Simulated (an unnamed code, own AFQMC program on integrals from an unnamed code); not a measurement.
# BC (doublet): AFQMC on the coupled-cluster ladder at distance B1–C2 = 1.328 Å, 6-31G, part 2 of 2

unnamed code, Gaussian basis, and an in-house AFQMC program on its integrals; all values are calculated; 6-31G, frozen cores. The steps go on from the part before.

### Step 15. Phaseless AFQMC, CISD trial on UHF

It reads the integrals that the CCSD(T) run on this determinant wrote.

Run with:

```console
$ afqmc ham --method phaseless --trial cisd --walkers 4000 --populations 20 --least-time 60 --time-step 0.005 --steps-per-block 50 --equilibration-blocks 28 --max-blocks 4000 --target-error 0.00016 --factor-cut 1e-05 --start spin_pure --seed 4525 --release-times 0.24,0.51,0.99,1.62,2.4 --release-step 0.03 --release-every 3 --taylor-order 6
```

Output:

```text
orbitals 16  electrons 4 3  factors 93 of 253
reference energy -62.28727904 Eh
CCSD correlation -0.09583221 Eh in 19 cycles, weight of the determinant in the CISD state 0.8025
energy of the start -62.359045 Eh
 block  time / (1/Eh)  mean weight  energy / Eh
     1     0.250  1.0002  -62.368891
     2     0.500  1.0002  -62.375149
     3     0.750  1.0002  -62.379268
     4     1.000  0.9999  -62.382356
     5     1.250  1.0000  -62.384619
     6     1.500  1.0001  -62.386365
     7     1.750  0.9999  -62.387310
     8     2.000  1.0001  -62.388051
     9     2.250  1.0001  -62.389624
    10     2.500  0.9999  -62.390491
    13     3.250  1.0000  -62.391015
    16     4.000  1.0001  -62.392106
    19     4.750  1.0000  -62.393301
    22     5.500  0.9998  -62.393690
    25     6.250  0.9997  -62.393379
    28     7.000  1.0000  -62.393391
    31     7.750  1.0001  -62.392941
    34     8.500  1.0003  -62.391971
    37     9.250  1.0000  -62.394308
    40    10.000  1.0000  -62.392833
    43    10.750  1.0000  -62.392425
    46    11.500  1.0002  -62.391425
    49    12.250  1.0001  -62.391765
    52    13.000  0.9998  -62.392759
    55    13.750  1.0001  -62.392931
    58    14.500  1.0000  -62.392745
    61    15.250  0.9999  -62.393485
    64    16.000  0.9998  -62.393032
    67    16.750  1.0002  -62.393161
    70    17.500  1.0001  -62.393021
    73    18.250  1.0004  -62.390529
    76    19.000  0.9999  -62.392302
    79    19.750  1.0002  -62.391465
    82    20.500  1.0002  -62.391859
    85    21.250  1.0004  -62.391714
    88    22.000  1.0001  -62.392905
    91    22.750  1.0002  -62.392214
    94    23.500  1.0000  -62.392046
    97    24.250  0.9999  -62.393249
   100    25.000  1.0000  -62.392395
   103    25.750  1.0003  -62.393332
   106    26.500  0.9997  -62.392977
   109    27.250  1.0002  -62.392013
   112    28.000  0.9999  -62.391290
   115    28.750  0.9999  -62.391884
   118    29.500  1.0000  -62.390597
   121    30.250  1.0001  -62.391541
   124    31.000  0.9997  -62.392102
   127    31.750  1.0002  -62.393458
error from the spread of 20 populations
released: time / (1/Eh)  energy / Eh  error  mean overlap
  0.24  -62.392718  0.000169  0.9984
  0.51  -62.393312  0.000172  0.9964
  0.99  -62.393757  0.000166  0.9974
  1.62  -62.393996  0.000171  0.9995
  2.40  -62.394228  0.000181  0.9986
energy -62.392308 +/- 0.000147 Eh
```

Energy -1697.7812 ± 0.0040 eV. Caveats: constraint bias not in the error; large difference.

### Step 16. Phaseless AFQMC, single-determinant trial on UHF (settings varied)

It reads the integrals that the CCSD(T) run on this determinant wrote.

Run with:

```console
$ afqmc ham --method phaseless --trial hf --walkers 10 --populations 1 --least-time 40 --time-step 0.005 --steps-per-block 5 --equilibration-blocks 120 --max-blocks 800 --target-error 0.00064 --factor-cut 1e-05 --start determinant --seed 1674 --release-times 0.2,0.4 --release-step 0.1 --release-every 40 --taylor-order 8
```

Output:

```text
orbitals 16  electrons 4 3  factors 93 of 253
reference energy -62.28727904 Eh
CCSD correlation -0.09583221 Eh in 19 cycles, weight of the determinant in the CISD state 0.8025
energy of the start -62.287279 Eh
 block  time / (1/Eh)  mean weight  energy / Eh
     1     0.025  0.9975  -62.291664
     2     0.050  1.0062  -62.297146
     3     0.075  1.0013  -62.298286
     4     0.100  0.9987  -62.298402
     5     0.125  1.0038  -62.299591
     6     0.150  0.9998  -62.299696
     7     0.175  0.9984  -62.305841
     8     0.200  0.9986  -62.301894
     9     0.225  0.9999  -62.304121
    10     0.250  1.0007  -62.305558
    24     0.600  0.9997  -62.319097
    47     1.175  1.0011  -62.345155
    70     1.750  0.9966  -62.330975
    93     2.325  1.0004  -62.344329
   116     2.900  0.9979  -62.369662
   139     3.475  1.0021  -62.364039
   162     4.050  1.0006  -62.359516
   185     4.625  1.0002  -62.375254
   208     5.200  1.0007  -62.387489
   231     5.775  1.0119  -62.288338
   254     6.350  1.0019  -62.358282
   277     6.925  1.0017  -62.397930
   300     7.500  1.0004  -62.402589
   323     8.075  0.9942  -62.387096
   346     8.650  1.0020  -62.357772
   369     9.225  0.9985  -62.357093
   392     9.800  0.9995  -62.340955
   415    10.375  0.9991  -62.382175
   438    10.950  0.9992  -62.383421
   461    11.525  0.9966  -62.429749
   484    12.100  1.0046  -62.507569
   507    12.675  0.9983  -62.381233
   530    13.250  1.0028  -62.569538
   553    13.825  0.9973  -62.384657
   576    14.400  0.9989  -62.364254
   599    14.975  0.9976  -62.369832
   622    15.550  1.0023  -62.393367
   645    16.125  0.9952  -62.370975
   668    16.700  1.0014  -62.361935
   691    17.275  1.0002  -62.431833
   714    17.850  1.0011  -62.483926
   737    18.425  0.9997  -62.436915
   760    19.000  0.9991  -62.434300
   783    19.575  0.9996  -62.413358
   806    20.150  1.0006  -62.369506
   829    20.725  0.9980  -62.430477
   852    21.300  1.0034  -62.391856
   875    21.875  1.0014  -62.444984
   898    22.450  0.9984  -62.352152
blocks merged  error / Eh  count
     1  0.001603  800
     2  0.002223  400
     4  0.003044  200
     8  0.004138  100
    16  0.005086  50
    32  0.006205  25
    64  0.007668  12
released: time / (1/Eh)  energy / Eh  error  mean overlap
  0.20  -62.383026  0.006907  0.9954
  0.40  -62.387694  0.006361  0.9690
energy -62.392090 +/- 0.006205 Eh
```

Hardware: 1 × NVIDIA H100 80GB HBM3 with 2 threads of AMD EPYC 7R13 (Zen 3), shared host.

Energy -1697.7753 ± 0.1688 eV. The run doesn't count as converged. Caveats: constraint bias not in the error; error not settled; error above the target; large difference. The error still grows with block length (0.1384 to 0.2087 eV), so the bar may be too small.

### Step 17. CCSD(T) on ROHF

in.yaml

```yaml
crystal:
  periodic: [false, false, false]
  atoms:
    - {symbol: B, position_ang: [0.000000, 0.000000, 0.000000]}
    - {symbol: C, position_ang: [0.000000, 0.000000, 1.328000]}
basis:
  gaussian: {orbitals: 6-31G}
magnetization: {spin_polarized: false, initial_magnetization: 1}
correlation: {method: ccsd_t, electrons: outside_noble_gas, hamiltonian_folder: ham}
```

Run with:

```console
$ dft run in.yaml --threads 1 --pin off --events-out ev --progress --plain --max-ram 24576MiB --backend cuda --devices 0, --max-vram 18GiB
```

Output (excerpt; [...] marks lines left out):

```text
Functional definition: HF
  name "HF"
  cite "Fock, Z. Phys. 61, 126 (1930) doi:10.1007/BF01340294"
  parent pbe
[...]
253 factors; integrals over basis functions are off by at most 1.2e-4 eV
[...]
mean field -1692.62566671 eV, -62.2028459488 hartree, gradient 2.0e-6 eV, S^2 0.750000; 20 other end points of the search recorded, 0 dependent functions left out
[...]
determinant -1692.62566671 eV, -62.2028459488 hartree, with singles and doubles -1695.92941159 eV, -62.3242563336 hartree
[...]
reference -1691.95407765 eV, -62.1781655060 hartree; 4, 3 occupied and 12, 13 virtual orbitals, 253 factors
second order -4.70191883 eV of doubles, -0.00960478 eV of singles
cycle   1  -5.40531507 eV  change   -8.9e-7 eV  update   3.1e-6
perturbative correction -0.46529153 eV, -0.0170991482 hartree
WARN: these amplitudes may be one of several solutions (largest doubles amplitude 0.37, level shift 0.88 eV)
Total energy: -1697.82468425 eV, -62.3939063192 hartree
```

Wall time 29 s (1 × NVIDIA H100 80GB HBM3 with 1 thread of AMD EPYC 7R13 (Zen 3), shared host); peak host memory 1.5 GiB.

From the report: correlation -5.8706 eV; T1 0.100; largest double amplitude 0.37. The report flags that the cluster equations may have other roots.

This run also writes the integrals to the folder ham.

### Step 18. Full CI

in.yaml

```yaml
hamiltonian:
  integrals:
    folder: ../ham
correlation: {method: fci}
```

The command is unchanged.

Output:

```text
Functional definition: HF
  name "HF"
  cite "Fock, Z. Phys. 61, 126 (1930) doi:10.1007/BF01340294"
  parent pbe
  exchange = exact_x
  correlation = 0
reference -1691.95407765 eV, -62.1781655060 hartree; 4, 3 occupied and 12, 13 virtual orbitals, 253 factors
state -1697.81784951 eV, -62.3936551473 hartree
Total energy: -1697.81784951 eV, -62.3936551473 hartree
```

Run time: 32 s. Hardware: 1 × NVIDIA H100 80GB HBM3 with 1 thread of AMD EPYC 7R13 (Zen 3), shared host; peak host memory 1.5 GiB.

From the report: 254,800 determinants.

### Step 19. CCSDT(Q) on ROHF

in.yaml

```yaml
crystal:
  periodic: [false, false, false]
  atoms:
    - {symbol: B, position_ang: [0.000000, 0.000000, 0.000000]}
    - {symbol: C, position_ang: [0.000000, 0.000000, 1.328000]}
basis:
  gaussian: {orbitals: 6-31G}
magnetization: {spin_polarized: false, initial_magnetization: 1}
correlation: {method: ccsdt_q, electrons: outside_noble_gas}
```

The command is unchanged.

Output (excerpt; [...] marks lines left out):

```text
Functional definition: HF
  name "HF"
  cite "Fock, Z. Phys. 61, 126 (1930) doi:10.1007/BF01340294"
  parent pbe
[...]
399 factors; integrals over basis functions are off by at most 1.3e-7 eV
[...]
mean field -1692.62568660 eV, -62.2028466796 hartree, gradient 2.0e-6 eV, S^2 0.750000; 20 other end points of the search recorded, 0 dependent functions left out
[...]
determinant -1692.62568660 eV, -62.2028466796 hartree, with singles and doubles -1695.92943716 eV, -62.3242572734 hartree
[...]
reference -1691.95412414 eV, -62.1781672143 hartree; 4, 3 occupied and 12, 13 virtual orbitals, 399 factors
second order -4.70192835 eV of doubles, -0.00960458 eV of singles
cycle   1  -5.40530865 eV  change    1.2e-6 eV  update   7.7e-2
[...]
cycle  32  -5.82081611 eV  change   -5.2e-7 eV  update   2.9e-7
perturbative correction -0.04195074 eV, -0.0015416613 hartree
WARN: these amplitudes may be one of several solutions (largest doubles amplitude 0.46, level shift 0.88 eV)
Total energy: -1697.81689099 eV, -62.3936199222 hartree
```

It took 42 s on 1 × NVIDIA H100 80GB HBM3 with 1 thread of AMD EPYC 7R13 (Zen 3), shared host; peak host memory 1.5 GiB.

From the report: correlation -5.8628 eV; T1 0.078; largest double amplitude 0.46. The report flags that the cluster equations may have other roots.

### Step 20. CCSDTQ on ROHF

in.yaml, as its differences from that of step 19:

```diff
@@ -8,2 +8,2 @@
 magnetization: {spin_polarized: false, initial_magnetization: 1}
-correlation: {method: ccsdt_q, electrons: outside_noble_gas}
+correlation: {method: ccsdtq, electrons: outside_noble_gas}
```

Same command.

Output (excerpt; [...] marks lines left out):

```text
Functional definition: HF
  name "HF"
  cite "Fock, Z. Phys. 61, 126 (1930) doi:10.1007/BF01340294"
  parent pbe
[...]
399 factors; integrals over basis functions are off by at most 1.3e-7 eV
[...]
mean field -1692.62568660 eV, -62.2028466796 hartree, gradient 2.0e-6 eV, S^2 0.750000; 20 other end points of the search recorded, 0 dependent functions left out
[...]
determinant -1692.62568660 eV, -62.2028466796 hartree, with singles and doubles -1695.92943716 eV, -62.3242572734 hartree
[...]
reference -1691.95412414 eV, -62.1781672143 hartree; 4, 3 occupied and 12, 13 virtual orbitals, 399 factors
second order -4.70192835 eV of doubles, -0.00960458 eV of singles
cycle   1  -5.40531530 eV  change   -5.4e-6 eV  update   7.9e-2
[...]
cycle  31  -5.85620021 eV  change    4.5e-8 eV  update   2.7e-7
WARN: these amplitudes may be one of several solutions (largest doubles amplitude 0.46, level shift 0.88 eV)
Total energy: -1697.81032434 eV, -62.3933786024 hartree
```

Run time: 50 s. Hardware: 1 × NVIDIA H100 80GB HBM3 with 1 thread of AMD EPYC 7R13 (Zen 3), shared host; peak host memory 1.5 GiB.

From the report: correlation -5.8562 eV; T1 0.075; largest double amplitude 0.46. The report flags that the cluster equations may have other roots.

### Step 21. Phaseless AFQMC, CISD trial on ROHF

It reads the integrals that the CCSD(T) run on this determinant wrote.

Run with:

```console
$ afqmc ham --method phaseless --trial cisd --walkers 4000 --populations 20 --least-time 60 --time-step 0.005 --steps-per-block 50 --equilibration-blocks 28 --max-blocks 4000 --target-error 0.00016 --factor-cut 1e-05 --start spin_pure --seed 4525 --release-times 0.24,0.51,0.99,1.62,2.4 --release-step 0.03 --release-every 3 --taylor-order 6
```

Output:

```text
orbitals 16  electrons 4 3  factors 93 of 253
reference energy -62.17816551 Eh
CCSD correlation -0.19864151 Eh in 21 cycles, weight of the determinant in the CISD state 0.6965
energy of the start -62.376797 Eh
 block  time / (1/Eh)  mean weight  energy / Eh
     1     0.250  1.0000  -62.374523
     2     0.500  1.0001  -62.375859
     3     0.750  1.0001  -62.377659
     4     1.000  0.9998  -62.378925
     5     1.250  1.0000  -62.380384
     6     1.500  1.0001  -62.382467
     7     1.750  0.9999  -62.383236
     8     2.000  1.0001  -62.384351
     9     2.250  1.0000  -62.385554
    10     2.500  0.9999  -62.387541
    13     3.250  1.0000  -62.388172
    19     4.750  1.0000  -62.389944
    25     6.250  0.9998  -62.391027
    31     7.750  1.0001  -62.389551
    37     9.250  1.0001  -62.389803
    43    10.750  1.0001  -62.387924
    49    12.250  1.0002  -62.386710
    55    13.750  1.0001  -62.387545
    61    15.250  1.0000  -62.383888
    67    16.750  1.0000  -62.386418
    73    18.250  1.0002  -62.386457
    79    19.750  1.0000  -62.389623
    85    21.250  1.0002  -62.385180
    91    22.750  0.9999  -62.385365
    97    24.250  1.0001  -62.388977
   103    25.750  1.0000  -62.386427
   109    27.250  1.0003  -62.387211
   115    28.750  1.0000  -62.386099
   121    30.250  0.9998  -62.383655
   127    31.750  1.0001  -62.389873
   133    33.250  1.0001  -62.386025
   139    34.750  1.0001  -62.384859
   145    36.250  0.9998  -62.387075
   151    37.750  0.9999  -62.387524
   157    39.250  1.0000  -62.382661
   163    40.750  1.0001  -62.383730
   169    42.250  1.0000  -62.390576
   175    43.750  1.0000  -62.395528
   181    45.250  1.0002  -62.387527
   187    46.750  0.9999  -62.386513
   193    48.250  1.0000  -62.387612
   199    49.750  0.9999  -62.388848
   205    51.250  0.9997  -62.387659
   211    52.750  1.0002  -62.387213
   217    54.250  0.9998  -62.385959
   223    55.750  1.0000  -62.381934
   229    57.250  0.9997  -62.384110
   235    58.750  1.0001  -62.387255
   241    60.250  0.9999  -62.386852
   247    61.750  1.0001  -62.385628
   253    63.250  1.0003  -62.385298
error from the spread of 20 populations
released: time / (1/Eh)  energy / Eh  error  mean overlap
  0.24  -62.388012  0.000192  0.9990
  0.51  -62.388714  0.000166  0.9993
  0.99  -62.389545  0.000848  1.0007
  1.62  -62.390612  0.000151  1.0022
  2.40  -62.391436  0.000198  1.0050
energy -62.386866 +/- 0.000193 Eh
```

Energy -1697.6331 ± 0.0052 eV. Caveats: constraint bias not in the error; other roots.

### Step 22. Phaseless AFQMC, single-determinant trial on ROHF (settings varied)

It reads the integrals that the CCSD(T) run on this determinant wrote.

Run with:

```console
$ afqmc ham --method phaseless --trial hf --walkers 10 --populations 1 --least-time 40 --time-step 0.005 --steps-per-block 5 --equilibration-blocks 120 --max-blocks 800 --target-error 0.00064 --factor-cut 1e-05 --start determinant --seed 1674 --release-times 0.2,0.4 --release-step 0.1 --release-every 40 --taylor-order 8
```

Output:

```text
orbitals 16  electrons 4 3  factors 93 of 253
reference energy -62.17816551 Eh
CCSD correlation -0.19864151 Eh in 21 cycles, weight of the determinant in the CISD state 0.6965
energy of the start -62.178165 Eh
 block  time / (1/Eh)  mean weight  energy / Eh
     1     0.025  0.9964  -62.185406
     2     0.050  1.0066  -62.194215
     3     0.075  1.0024  -62.195733
     4     0.100  0.9993  -62.194552
     5     0.125  1.0049  -62.195783
     6     0.150  1.0000  -62.196163
     7     0.175  0.9980  -62.204617
     8     0.200  0.9985  -62.204117
     9     0.225  0.9995  -62.209231
    10     0.250  1.0009  -62.209607
    24     0.600  1.0007  -62.239382
    47     1.175  1.0025  -62.292987
    70     1.750  0.9963  -62.272922
    93     2.325  0.9989  -62.284454
   116     2.900  0.9993  -62.320912
   139     3.475  1.0018  -62.286780
   162     4.050  1.0005  -62.317880
   185     4.625  0.9985  -62.316491
   208     5.200  1.0024  -62.375886
   231     5.775  1.0008  -62.512888
   254     6.350  0.9994  -62.497311
   277     6.925  1.0006  -62.254417
   300     7.500  0.9995  -62.295584
   323     8.075  0.9944  -62.358142
   346     8.650  0.9999  -62.254025
   369     9.225  0.9995  -62.314512
   392     9.800  0.9964  -62.249250
   415    10.375  0.9997  -62.263566
   438    10.950  0.9991  -62.312031
   461    11.525  0.9964  -62.436406
   484    12.100  1.0053  -62.403425
   507    12.675  1.0008  -62.263505
   530    13.250  0.9998  -62.508075
   553    13.825  0.9975  -62.370547
   576    14.400  0.9981  -62.350885
   599    14.975  0.9972  -62.386850
   622    15.550  1.0029  -62.360515
   645    16.125  0.9973  -62.308433
   668    16.700  0.9948  -62.339495
   691    17.275  1.0084  -62.493849
   714    17.850  0.9965  -62.363066
   737    18.425  0.9987  -62.322239
   760    19.000  0.9870  -62.681167
   783    19.575  0.9998  -62.408615
   806    20.150  0.9986  -62.235893
   829    20.725  0.9975  -62.304296
   852    21.300  1.0040  -62.333027
   875    21.875  1.0039  -62.288591
   898    22.450  0.9960  -62.248300
blocks merged  error / Eh  count
     1  0.003137  800
     2  0.004353  400
     4  0.006029  200
     8  0.008219  100
    16  0.010935  50
    32  0.013985  25
    64  0.016809  12
released: time / (1/Eh)  energy / Eh  error  mean overlap
  0.20  -62.376530  0.032268  0.9571
  0.40  -62.383432  0.029840  0.9493
energy -62.349094 +/- 0.013985 Eh
```

Hardware: 1 × NVIDIA H100 80GB HBM3 with 2 threads of AMD EPYC 7R13 (Zen 3), shared host.

Energy -1696.6053 ± 0.3806 eV. The run doesn't count as converged. Caveats: constraint bias not in the error; error not settled; error above the target; other roots. The error still grows with block length (0.2976 to 0.4574 eV), so the bar may be too small.

### Step 23. AFQMC on the ladder

The full CI on restricted orbitals is not used as the yardstick for these unrestricted rows.

On the UHF determinant, counted from CCSDTQ (a yardstick, not exact):

```csv
level,energy (eV),from CCSDTQ (kcal/mol),statistical error (kcal/mol)
HF,-1694.9232,+66.56,
MP2,-1696.6351,+27.08,
CCSD,-1697.5309,+6.42,
CCSD(T),-1697.6376,+3.96,
CCSDT(Q),-1697.7784,+0.72,
CCSDTQ,-1697.8094,0.00,
"Phaseless AFQMC, CISD trial, step 0.005, 4000 walkers",-1697.7812,+0.65,0.09
```

On the ROHF determinant, counted from full CI in the determinant's symmetry (exact for this spin and basis):

```csv
level,energy (eV),from full CI (kcal/mol),statistical error (kcal/mol)
HF,-1691.9541,+135.22,
MP2,-1696.6656,+26.57,
CCSD,-1697.3594,+10.57,
CCSD(T),-1697.8247,-0.16,
CCSDT(Q),-1697.8169,+0.02,
CCSDTQ,-1697.8103,+0.17,
full CI,-1697.8179,0.00,
"Phaseless AFQMC, CISD trial, step 0.005, 4000 walkers",-1697.6331,+4.26,0.12
```

The functionals' totals stand on their own zeros and serve differences with other points: PBE -1701.508 eV; r2SCAN -1703.095 eV; PBE0 -1701.680 eV; B3LYP -1704.058 eV; wB97M-V -1703.088 eV; B2PLYP -1701.639 eV.

### Step 24. Outcome

This closing draws on all 2 parts.

```
                                        quantity                  value
                      CCSD(T) on UHF from CCSDTQ         +3.96 kcal/mol
  Phaseless AFQMC, CISD trial on UHF from CCSDTQ  +0.65 ± 0.09 kcal/mol
                    CCSD(T) on ROHF from full CI         -0.16 kcal/mol
Phaseless AFQMC, CISD trial on ROHF from full CI  +4.26 ± 0.12 kcal/mol
```

In words: On UHF the phaseless walk with the CISD trial lies +0.65 kcal/mol from CCSDTQ, 7 times its error bar. On ROHF the phaseless walk with the CISD trial lies +4.26 kcal/mol from full CI, 35 times its error bar: mostly the bias of the constraint. Error bars are statistical and leave out the constraint, the time step and what remains of the start.
